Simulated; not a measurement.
# CP+ (triplet): correlated methods under varied settings

What do other methods and options give for CP+ (triplet) at this geometry, and how long do they take?

Program: an electronic-structure code, Gaussian basis. Level of theory: the settings change from run to run. These are calculated values, not measurements.

12 further runs of the same task are left out: 5 that didn't finish, 7 set aside as unsound or not needed. Runs told in other sessions of the task aren't counted.

### 1 What is computed

The geometry is a PBE0/def2-TZVP stationary point (not a proven minimum) of the parent state, kept for this charge and spin.

2 atoms, charge 1, spin multiplicity 3.

Atoms are counted from 1 here; the program's logs count them from 0.

Bond lengths: C1–P2 1.550 Å.

### 2 CCSDT(Q) on UHF/6-31G

Contents of in.yaml:

```yaml
crystal:
  periodic: [false, false, false]
  atoms:
    - {symbol: C, position_ang: [0.000000, 0.000000, 0.000000]}
    - {symbol: P, position_ang: [0.000000, 0.000000, 1.549700]}
basis:
  gaussian: {orbitals: 6-31G}
total_charge: 1
magnetization: {spin_polarized: true, initial_magnetization: 2}
hamiltonian: {pseudopotentials: {relativity: scalar}}
correlation: {method: ccsdt_q, electrons: outside_noble_gas}
accuracy: high
scf: {lower_state_search: off}
```

Launch:

```
$ dft run in.yaml --threads 1 --pin off --events-out ev --progress --plain --max-ram 2393MiB
```

The log of the run:

```text
Functional definition: HF
  name "HF"
  cite "Fock, Z. Phys. 61, 126 (1930) doi:10.1007/BF01340294"
  parent pbe
  exchange = exact_x
  correlation = 0
these checks for a lower state are left out or cut short: stability, starts, cluster_reference, orbital_swaps, neighbouring_geometries, increment
460 factors; integrals over basis functions are off by at most 2.8e-9 eV
mean field evaluation 1: about -10305.3567 eV, gradient 1.1e1 eV
mean field evaluation 2: about -10305.3662 eV, gradient 1.1e1 eV
mean field evaluation 4: about -10306.5718 eV, gradient 2.7e0 eV
mean field evaluation 8: about -10307.3747 eV, gradient 1.0e0 eV
mean field evaluation 16: about -10307.4566 eV, gradient 5.5e-5 eV
mean field -10307.45662052 eV, -378.7920441590 hartree, gradient 2.3e-8 eV, S^2 2.430420; 0 other end points of the search recorded, 0 dependent functions left out
6 core orbitals not correlated: weight in the atoms' cores, before any rotation towards them, 1.000 or more for the frozen orbitals, at most 0.000 for the correlated occupied ones
reference -10307.45662052 eV, -378.7920441590 hartree; 5, 3 occupied and 11, 13 virtual orbitals, 460 factors
second order -2.11716875 eV of doubles, -0.00000000 eV of singles
cycle   1  -2.43174334 eV  change   -3.1e-1 eV  update   9.5e-2
cycle   2  -2.84828141 eV  change   -4.2e-1 eV  update   6.0e-2
cycle   3  -3.08993302 eV  change   -2.4e-1 eV  update   4.4e-2
cycle   4  -3.20338349 eV  change   -1.1e-1 eV  update   2.5e-2
cycle   5  -3.24126465 eV  change   -3.8e-2 eV  update   1.2e-2
cycle   6  -3.26398096 eV  change   -2.3e-2 eV  update   7.1e-3
cycle   7  -3.26899869 eV  change   -5.0e-3 eV  update   4.0e-3
cycle   8  -3.27811214 eV  change   -9.1e-3 eV  update   2.0e-3
cycle   9  -3.27899623 eV  change   -8.8e-4 eV  update   1.1e-3
cycle  10  -3.27706087 eV  change    1.9e-3 eV  update   6.8e-4
cycle  11  -3.27681334 eV  change    2.5e-4 eV  update   4.1e-4
cycle  12  -3.27670800 eV  change    1.1e-4 eV  update   2.1e-4
cycle  13  -3.27678741 eV  change   -7.9e-5 eV  update   8.5e-5
cycle  14  -3.27670710 eV  change    8.0e-5 eV  update   3.6e-5
cycle  15  -3.27671300 eV  change   -5.9e-6 eV  update   1.5e-5
cycle  16  -3.27673247 eV  change   -1.9e-5 eV  update   8.0e-6
cycle  17  -3.27674043 eV  change   -8.0e-6 eV  update   4.7e-6
cycle  18  -3.27674406 eV  change   -3.6e-6 eV  update   2.9e-6
cycle  19  -3.27673693 eV  change    7.1e-6 eV  update   1.6e-6
cycle  20  -3.27673383 eV  change    3.1e-6 eV  update   7.5e-7
cycle  21  -3.27673358 eV  change    2.5e-7 eV  update   4.4e-7
cycle  22  -3.27673398 eV  change   -4.0e-7 eV  update   3.2e-7
cycle  23  -3.27673383 eV  change    1.5e-7 eV  update   1.9e-7
cycle  24  -3.27673387 eV  change   -4.3e-8 eV  update   1.2e-7
cycle  25  -3.27673364 eV  change    2.3e-7 eV  update   7.5e-8
cycle  26  -3.27673359 eV  change    5.1e-8 eV  update   4.2e-8
cycle  27  -3.27673362 eV  change   -4.0e-8 eV  update   3.2e-8
cycle  28  -3.27673368 eV  change   -5.7e-8 eV  update   1.6e-8
cycle  29  -3.27673370 eV  change   -2.1e-8 eV  update   7.7e-9
cycle  30  -3.27673371 eV  change   -8.3e-9 eV  update   3.4e-9
cycle  31  -3.27673372 eV  change   -4.4e-9 eV  update   1.6e-9
cycle  32  -3.27673372 eV  change   -2.1e-9 eV  update  7.8e-10
cycle  33  -3.27673372 eV  change  -6.8e-10 eV  update  3.9e-10
perturbative correction -0.02152464 eV, -0.0007910161 hartree
Total energy: -10310.75487888 eV, -378.9132529181 hartree
Relativity: scalar
Checks for a lower state left out: stability, starts, cluster_reference, orbital_swaps, neighbouring_geometries, increment
```

Run time: 2.9 s. Hardware: 1 thread of AMD EPYC 7B13, shared host.

From the report: ⟨S²⟩ of the determinant 2.430 (pure triplet: 2.00); correlation -3.2983 eV; T1 0.089; largest double amplitude 0.18.

### 3 HF (ROHF)/def2-SVPD

Contents of in.yaml:

```yaml
crystal:
  periodic: [false, false, false]
  atoms:
    - {symbol: C, position_ang: [0.000000, 0.000000, 0.000000]}
    - {symbol: P, position_ang: [0.000000, 0.000000, 1.549700]}
basis:
  gaussian: {orbitals: def2-SVPD}
total_charge: 1
magnetization: {spin_polarized: false, initial_magnetization: 2}
hamiltonian: {xc: hf, pseudopotentials: {relativity: none}}
accuracy: high
output: {orbitals: {seedname: orbitals}}
```

The command is unchanged.

The log of the run:

```text
Functional definition: HF
  name "HF"
  cite "Fock, Z. Phys. 61, 126 (1930) doi:10.1007/BF01340294"
  parent pbe
  exchange = exact_x
  correlation = 0
762 factors; integrals over basis functions are off by at most 3.7e-9 eV
mean field evaluation 1: about -10282.6863 eV, gradient 1.7e1 eV
mean field evaluation 2: about -10282.7787 eV, gradient 1.7e1 eV
mean field evaluation 4: about -10284.6472 eV, gradient 3.2e0 eV
mean field evaluation 8: about -10284.9801 eV, gradient 1.1e0 eV
mean field evaluation 16: about -10285.0099 eV, gradient 1.2e-8 eV
mean field evaluation 32: about -10283.9395 eV, gradient 1.1e0 eV
mean field evaluation 64: about -10283.9622 eV, gradient 2.0e-1 eV
mean field -10285.00987532 eV, -377.9671414878 hartree, gradient 5.3e-8 eV, S^2 2.000000; 1 other end points of the search recorded, 0 dependent functions left out
reference -10285.00987532 eV, -377.9671414878 hartree; 11, 9 occupied and 33, 35 virtual orbitals, 762 factors
Total energy: -10285.00987532 eV, -377.9671414878 hartree
```

It took 0.54 s on 1 thread of AMD EPYC 7B13, shared host.

### 4 CISDT/6-31G

Contents of in.yaml:

```yaml
crystal:
  periodic: [false, false, false]
  atoms:
    - {symbol: C, position_ang: [0.000000, 0.000000, 0.000000]}
    - {symbol: P, position_ang: [0.000000, 0.000000, 1.549700]}
basis:
  gaussian: {orbitals: 6-31G}
total_charge: 1
magnetization: {spin_polarized: false, initial_magnetization: 2}
correlation: {active_space: {ras: {orbitals: [3, 2, 11], electrons: 8, max_holes: 3, max_particles: 3}, fixed_orbitals: true}}
```

Launched as before.

The log of the run:

```text
Functional definition: HF
  name "HF"
  cite "Fock, Z. Phys. 61, 126 (1930) doi:10.1007/BF01340294"
  parent pbe
  exchange = exact_x
  correlation = 0
267 factors; integrals over basis functions are off by at most 1.2e-4 eV
mean field evaluation 1: about -10284.9499 eV, gradient 1.3e1 eV
mean field evaluation 2: about -10284.9577 eV, gradient 1.3e1 eV
mean field evaluation 4: about -10286.2130 eV, gradient 2.9e0 eV
mean field evaluation 8: about -10286.5579 eV, gradient 3.6e-1 eV
mean field evaluation 16: about -10274.1946 eV, gradient 4.2e1 eV
mean field evaluation 32: about -10282.9496 eV, gradient 2.7e-4 eV
mean field evaluation 64: about -10286.5527 eV, gradient 8.7e-1 eV
mean field -10286.56389135 eV, -378.0242505236 hartree, gradient 2.3e-6 eV, S^2 2.000000; 8 other end points of the search recorded, 0 dependent functions left out
reference -10286.56389135 eV, -378.0242505236 hartree; 11, 9 occupied and 11, 13 virtual orbitals, 267 factors
state -10290.25962898 eV, -378.1600663766 hartree
Total energy: -10290.25962898 eV, -378.1600663766 hartree
```

Wall time 1 s (1 thread of AMD EPYC 7B13, shared host).

From the report: 28,056 determinants.

### 5 CASSCF(4,9)/def2-SVP

Contents of in.yaml:

```yaml
crystal:
  periodic: [false, false, false]
  atoms:
    - {symbol: C, position_ang: [0.000000, 0.000000, 0.000000]}
    - {symbol: P, position_ang: [0.000000, 0.000000, 1.549700]}
basis:
  gaussian: {orbitals: def2-SVP}
total_charge: 1
magnetization: {spin_polarized: false, initial_magnetization: 2}
correlation: {active_space: {window: {electrons: 4, orbitals: 9}, states: [{multiplicity: 3, weights: [0.5, 0.5]}, {multiplicity: 5, weights: [1]}]}}
```

Launched as before.

The log of the run:

```text
Functional definition: HF
  name "HF"
  cite "Fock, Z. Phys. 61, 126 (1930) doi:10.1007/BF01340294"
  parent pbe
  exchange = exact_x
  correlation = 0
511 factors; integrals over basis functions are off by at most 1.8e-7 eV
mean field evaluation 1: about -10282.6729 eV, gradient 1.7e1 eV
mean field evaluation 2: about -10282.6750 eV, gradient 1.7e1 eV
mean field evaluation 4: about -10284.5306 eV, gradient 3.1e0 eV
mean field evaluation 8: about -10284.8893 eV, gradient 2.8e-1 eV
mean field evaluation 16: about -10282.8999 eV, gradient 1.6e1 eV
mean field evaluation 32: about -10278.6098 eV, gradient 2.3e1 eV
mean field evaluation 64: about -10284.8798 eV, gradient 7.7e-1 eV
mean field -10284.89186429 eV, -377.9628046626 hartree, gradient 7.4e-6 eV, S^2 2.000000; 9 other end points of the search recorded, 0 dependent functions left out
reference -10284.89186429 eV, -377.9628046626 hartree; 11, 9 occupied and 21, 23 virtual orbitals, 511 factors
state -10286.56419207 eV, -378.0242615751 hartree
state -10286.48890520 eV, -378.0214948336 hartree
state -10283.32806771 eV, -377.9053361984 hartree
Total energy: -10284.92730818 eV, -377.9641072014 hartree
```

It took 14 s on 1 thread of AMD EPYC 7B13, shared host.

From the report: 1,296 determinants; active occupations (of the averaged states) 1.21, 1.21, 0.99, 0.53, 0.04, 0.00, 0.00, 0.00, 0.00.

### 6 HF (ROHF)/6-31G

Contents of in.yaml:

```yaml
crystal:
  periodic: [false, false, false]
  atoms:
    - {symbol: C, position_ang: [0.000000, 0.000000, 0.000000]}
    - {symbol: P, position_ang: [0.000000, 0.000000, 1.549700]}
basis:
  gaussian: {orbitals: 6-31G}
total_charge: 1
magnetization: {spin_polarized: false, initial_magnetization: 2}
hamiltonian: {xc: hf}
scf: {lower_state_search: off}
output: {orbitals: {seedname: orbitals}}
```

The command is unchanged.

The log of the run:

```text
Functional definition: HF
  name "HF"
  cite "Fock, Z. Phys. 61, 126 (1930) doi:10.1007/BF01340294"
  parent pbe
  exchange = exact_x
  correlation = 0
these checks for a lower state are left out or cut short: stability, starts, cluster_reference, orbital_swaps, neighbouring_geometries, increment
267 factors; integrals over basis functions are off by at most 1.2e-4 eV
mean field evaluation 1: about -10284.9499 eV, gradient 1.3e1 eV
mean field evaluation 2: about -10284.9577 eV, gradient 1.3e1 eV
mean field evaluation 4: about -10286.2130 eV, gradient 2.9e0 eV
mean field evaluation 8: about -10286.5579 eV, gradient 3.6e-1 eV
mean field evaluation 16: about -10286.5639 eV, gradient 2.3e-6 eV
mean field -10286.56389135 eV, -378.0242505236 hartree, gradient 2.3e-6 eV, S^2 2.000000; 0 other end points of the search recorded, 0 dependent functions left out
reference -10286.56389135 eV, -378.0242505236 hartree; 11, 9 occupied and 11, 13 virtual orbitals, 267 factors
Total energy: -10286.56389135 eV, -378.0242505236 hartree
Checks for a lower state left out: stability, starts, cluster_reference, orbital_swaps, neighbouring_geometries, increment
```

Run time: 0.15 s. Hardware: 1 thread of AMD EPYC 7B13, shared host.

### 7 CCSDT(Q) on UHF/6-31G

Contents of in.yaml:

```yaml
crystal:
  periodic: [false, false, false]
  atoms:
    - {symbol: C, position_ang: [0.000000, 0.000000, 0.000000]}
    - {symbol: P, position_ang: [0.000000, 0.000000, 1.549700]}
basis:
  gaussian: {orbitals: 6-31G}
total_charge: 1
magnetization: {spin_polarized: true, initial_magnetization: 2}
correlation: {method: ccsdt_q, electrons: valence}
accuracy: high
output: {forces: true}
```

Same command.

The log of the run:

```text
Functional definition: HF
  name "HF"
  cite "Fock, Z. Phys. 61, 126 (1930) doi:10.1007/BF01340294"
  parent pbe
  exchange = exact_x
  correlation = 0
460 factors; integrals over basis functions are off by at most 3.3e-9 eV
mean field evaluation 1: about -10285.0164 eV, gradient 1.1e1 eV
mean field evaluation 2: about -10285.0259 eV, gradient 1.1e1 eV
mean field evaluation 4: about -10286.2414 eV, gradient 2.7e0 eV
mean field evaluation 8: about -10287.0512 eV, gradient 9.9e-1 eV
mean field evaluation 16: about -10287.1299 eV, gradient 4.9e-5 eV
mean field evaluation 32: about -10283.9719 eV, gradient 1.6e1 eV
mean field evaluation 64: about -10285.4137 eV, gradient 9.5e-1 eV
mean field evaluation 96: about -10286.9070 eV, gradient 1.4e0 eV
mean field evaluation 128: about -10285.2729 eV, gradient 2.3e-2 eV
mean field evaluation 160: about -10283.1210 eV, gradient 7.7e0 eV
mean field evaluation 192: about -10285.4382 eV, gradient 2.4e0 eV
mean field evaluation 224: about -10283.8044 eV, gradient 5.3e-2 eV
mean field evaluation 256: about -10280.8066 eV, gradient 1.3e0 eV
mean field evaluation 288: about -10282.9899 eV, gradient 1.5e-1 eV
mean field evaluation 320: about -10283.3078 eV, gradient 1.2e-3 eV
mean field evaluation 352: about -10287.1299 eV, gradient 9.0e-4 eV
mean field evaluation 384: about -10282.6668 eV, gradient 3.0e0 eV
mean field -10287.12991694 eV, -378.0450515806 hartree, gradient 2.0e-8 eV, S^2 2.429814; 8 other end points of the search recorded, 0 dependent functions left out
determinant -10287.12991694 eV, -378.0450515806 hartree, with singles and doubles -10290.24968622 eV, -378.1597009868 hartree
determinant -10285.27291305 eV, -377.9768079463 hartree, with singles and doubles -10288.27139586 eV, -378.0870001571 hartree
determinant -10283.80326411 eV, -377.9227993437 hartree, with singles and doubles -10287.84082740 eV, -378.0711770581 hartree
6 core orbitals not correlated: weight in the atoms' cores, before any rotation towards them, 1.000 or more for the frozen orbitals, at most 0.000 for the correlated occupied ones
reference -10287.12991694 eV, -378.0450515806 hartree; 5, 3 occupied and 11, 13 virtual orbitals, 460 factors
second order -2.11597926 eV of doubles, -0.00000000 eV of singles
cycle   1  -2.43076621 eV  change   -3.1e-1 eV  update   9.5e-2
cycle   2  -2.84723251 eV  change   -4.2e-1 eV  update   6.0e-2
cycle   3  -3.08780521 eV  change   -2.4e-1 eV  update   4.4e-2
cycle   4  -3.20084195 eV  change   -1.1e-1 eV  update   2.5e-2
cycle   5  -3.23875075 eV  change   -3.8e-2 eV  update   1.2e-2
cycle   6  -3.26159266 eV  change   -2.3e-2 eV  update   7.1e-3
cycle   7  -3.26666432 eV  change   -5.1e-3 eV  update   4.0e-3
cycle   8  -3.27574879 eV  change   -9.1e-3 eV  update   2.0e-3
cycle   9  -3.27663515 eV  change   -8.9e-4 eV  update   1.1e-3
cycle  10  -3.27472650 eV  change    1.9e-3 eV  update   6.8e-4
cycle  11  -3.27448030 eV  change    2.5e-4 eV  update   4.2e-4
cycle  12  -3.27437893 eV  change    1.0e-4 eV  update   2.1e-4
cycle  13  -3.27445859 eV  change   -8.0e-5 eV  update   8.6e-5
cycle  14  -3.27437696 eV  change    8.2e-5 eV  update   3.6e-5
cycle  15  -3.27438379 eV  change   -6.8e-6 eV  update   1.5e-5
cycle  16  -3.27440321 eV  change   -1.9e-5 eV  update   8.1e-6
cycle  17  -3.27441108 eV  change   -7.9e-6 eV  update   4.8e-6
cycle  18  -3.27441439 eV  change   -3.3e-6 eV  update   3.0e-6
cycle  19  -3.27440720 eV  change    7.2e-6 eV  update   1.6e-6
cycle  20  -3.27440427 eV  change    2.9e-6 eV  update   7.5e-7
cycle  21  -3.27440409 eV  change    1.8e-7 eV  update   4.4e-7
cycle  22  -3.27440418 eV  change   -9.1e-8 eV  update   3.2e-7
cycle  23  -3.27440423 eV  change   -5.4e-8 eV  update   2.1e-7
cycle  24  -3.27440413 eV  change    1.0e-7 eV  update   1.3e-7
cycle  25  -3.27440407 eV  change    6.8e-8 eV  update   8.4e-8
cycle  26  -3.27440395 eV  change    1.1e-7 eV  update   5.1e-8
cycle  27  -3.27440399 eV  change   -3.1e-8 eV  update   3.6e-8
cycle  28  -3.27440402 eV  change   -3.2e-8 eV  update   2.2e-8
cycle  29  -3.27440406 eV  change   -3.8e-8 eV  update   1.2e-8
cycle  30  -3.27440408 eV  change   -2.5e-8 eV  update   6.3e-9
cycle  31  -3.27440409 eV  change   -1.4e-8 eV  update   3.0e-9
cycle  32  -3.27440410 eV  change   -4.6e-9 eV  update   1.5e-9
cycle  33  -3.27440410 eV  change  -6.7e-10 eV  update  7.5e-10
perturbative correction -0.02143520 eV, -0.0007877292 hartree
the calculation of the forces begins
Total energy: -10290.42575625 eV, -378.1661714409 hartree
Atom 0 at     0.000000     0.000000     0.000000 Å, force     0.000000     0.000000    -7.758272 eV/Å
Atom 1 at     0.000000     0.000000     1.549700 Å, force    -0.000000    -0.000000     7.758272 eV/Å
Dipole moment:     0.000000     0.000000     0.003776 e Å
```

Wall time 11 s (1 thread of AMD EPYC 7B13, shared host).

From the report: ⟨S²⟩ of the determinant 2.430 (pure triplet: 2.00); correlation -3.2958 eV; T1 0.088; largest double amplitude 0.18.

### 8 BCCD(T) on UHF/6-31G*

Contents of in.yaml:

```yaml
crystal:
  periodic: [false, false, false]
  atoms:
    - {symbol: C, position_ang: [0.000000, 0.000000, 0.000000]}
    - {symbol: P, position_ang: [0.000000, 0.000000, 1.549700]}
basis:
  gaussian: {orbitals: "6-31G*"}
total_charge: 1
magnetization: {spin_polarized: true, initial_magnetization: 2}
correlation: {method: bccd_t, electrons: outside_noble_gas, diis_vectors: 1}
scf: {lower_state_search: off}
```

The command is unchanged.

The log of the run:

```text
Functional definition: HF
  name "HF"
  cite "Fock, Z. Phys. 61, 126 (1930) doi:10.1007/BF01340294"
  parent pbe
  exchange = exact_x
  correlation = 0
these checks for a lower state are left out or cut short: stability, starts, cluster_reference, orbital_swaps, neighbouring_geometries, increment
311 factors; integrals over basis functions are off by at most 6.2e-4 eV
mean field evaluation 1: about -10286.5007 eV, gradient 1.3e1 eV
mean field evaluation 2: about -10286.5412 eV, gradient 1.3e1 eV
mean field evaluation 4: about -10288.0355 eV, gradient 2.9e0 eV
mean field evaluation 8: about -10288.6016 eV, gradient 1.1e0 eV
mean field evaluation 16: about -10288.7696 eV, gradient 4.5e-4 eV
mean field -10288.76964956 eV, -378.1053106429 hartree, gradient 6.0e-6 eV, S^2 2.392737; 0 other end points of the search recorded, 0 dependent functions left out
6 core orbitals not correlated: weight in the atoms' cores, before any rotation towards them, 1.000 or more for the frozen orbitals, at most 0.000 for the correlated occupied ones
reference -10288.76964956 eV, -378.1053106429 hartree; 5, 3 occupied and 23, 25 virtual orbitals, 311 factors
second order -3.80077654 eV of doubles, -0.00000000 eV of singles
cycle   1  -4.40006260 eV  change   -6.0e-1 eV  update   9.3e-2
cycle   2  -4.83099551 eV  change   -4.3e-1 eV  update   5.9e-2
cycle   3  -4.96134399 eV  change   -1.3e-1 eV  update   4.4e-2
cycle   4  -5.06494530 eV  change   -1.0e-1 eV  update   2.8e-2
cycle   5  -5.01139542 eV  change    5.4e-2 eV  update   1.6e-2
cycle   6  -4.99809164 eV  change    1.3e-2 eV  update   8.6e-3
cycle   7  -4.98770245 eV  change    1.0e-2 eV  update   5.3e-3
cycle   8  -4.98701959 eV  change    6.8e-4 eV  update   3.8e-3
cycle   9  -4.98448977 eV  change    2.5e-3 eV  update   3.0e-3
cycle  10  -4.98447624 eV  change    1.4e-5 eV  update   2.3e-3
cycle  11  -4.98333893 eV  change    1.1e-3 eV  update   1.7e-3
cycle  12  -4.98393372 eV  change   -5.9e-4 eV  update   1.2e-3
cycle  13  -4.98357634 eV  change    3.6e-4 eV  update   8.8e-4
cycle  14  -4.98380965 eV  change   -2.3e-4 eV  update   7.0e-4
cycle  15  -4.98354423 eV  change    2.7e-4 eV  update   5.5e-4
cycle  16  -4.98367470 eV  change   -1.3e-4 eV  update   4.0e-4
cycle  17  -4.98347950 eV  change    2.0e-4 eV  update   2.8e-4
cycle  18  -4.98353830 eV  change   -5.9e-5 eV  update   2.1e-4
cycle  19  -4.98345149 eV  change    8.7e-5 eV  update   1.6e-4
cycle  20  -4.98347060 eV  change   -1.9e-5 eV  update   1.3e-4
cycle  21  -4.98340041 eV  change    7.0e-5 eV  update   9.5e-5
cycle  22  -4.98342100 eV  change   -2.1e-5 eV  update   6.5e-5
cycle  23  -4.98339079 eV  change    3.0e-5 eV  update   4.7e-5
cycle  24  -4.98339774 eV  change   -6.9e-6 eV  update   3.7e-5
cycle  25  -4.98338058 eV  change    1.7e-5 eV  update   3.0e-5
cycle  26  -4.98338451 eV  change   -3.9e-6 eV  update   2.2e-5
cycle  27  -4.98337263 eV  change    1.2e-5 eV  update   1.5e-5
cycle  28  -4.98337568 eV  change   -3.0e-6 eV  update   1.1e-5
cycle  29  -4.98337090 eV  change    4.8e-6 eV  update   8.5e-6
cycle  30  -4.98337215 eV  change   -1.3e-6 eV  update   6.8e-6
cycle  31  -4.98336816 eV  change    4.0e-6 eV  update   5.1e-6
cycle  32  -4.98336932 eV  change   -1.2e-6 eV  update   3.6e-6
cycle  33  -4.98336736 eV  change    2.0e-6 eV  update   2.5e-6
cycle  34  -4.98336788 eV  change   -5.2e-7 eV  update   1.9e-6
cycle  35  -4.98336692 eV  change    9.6e-7 eV  update   1.5e-6
perturbative correction -0.29081834 eV, -0.0106873768 hartree
Total energy: -10294.04383482 eV, -378.2991333761 hartree
Checks for a lower state left out: stability, starts, cluster_reference, orbital_swaps, neighbouring_geometries, increment
```

Wall time 1.1 s (1 thread of AMD EPYC 7B13, shared host).

From the report: ⟨S²⟩ of the determinant 2.393 (pure triplet: 2.00); correlation -5.2742 eV; largest double amplitude 0.13.

(Continued in part 2 of 2.)
